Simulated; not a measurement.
Work function of the (111) face of fcc Rh: levels of theory against measurement

Reference value: 5.46 ± 0.09 eV (measured, temperature not stated, our sources range from 5.30 to 5.46; as tabulated in Patra et al. (2017), arXiv:1702.08515).

Problem. What do LDA, PBE, PBEsol, r²SCAN, HSE06 give, and how far is each from the reference?

Solution. 
| level (code) | value (eV) | difference (eV) |
|---|---|---|
| LDA | 5.53 | +0.070 |
| PBE | 5.13 | -0.33 |
| PBEsol | 5.28 | -0.18 |
| r²SCAN | 5.13 | -0.33 |
| HSE06 | 5.05 | -0.41 |

Once the reference is moved by up to 0.16 eV (a margin picked here for doubts on the reference and the settings, and for temperature and zero-point motion) and values within 0.033 eV count as equal, the nearest can be LDA (+0.070 eV) or PBEsol (-0.18 eV).

Computed faces are unreconstructed. HSE06: exact exchange on metals is sensitive to the k mesh and can open a false gap. HSE06: the run warned that the count of filled bands differs between k points. Values are at the level's own equilibrium cell; HSE06 at the r²SCAN cell. The program's density-functional and Hartree–Fock values are scalar-relativistic unless marked +SOC, with PAW data made under PBE.

Differences are worked out from the printed values.

The program is an electronic-structure code.
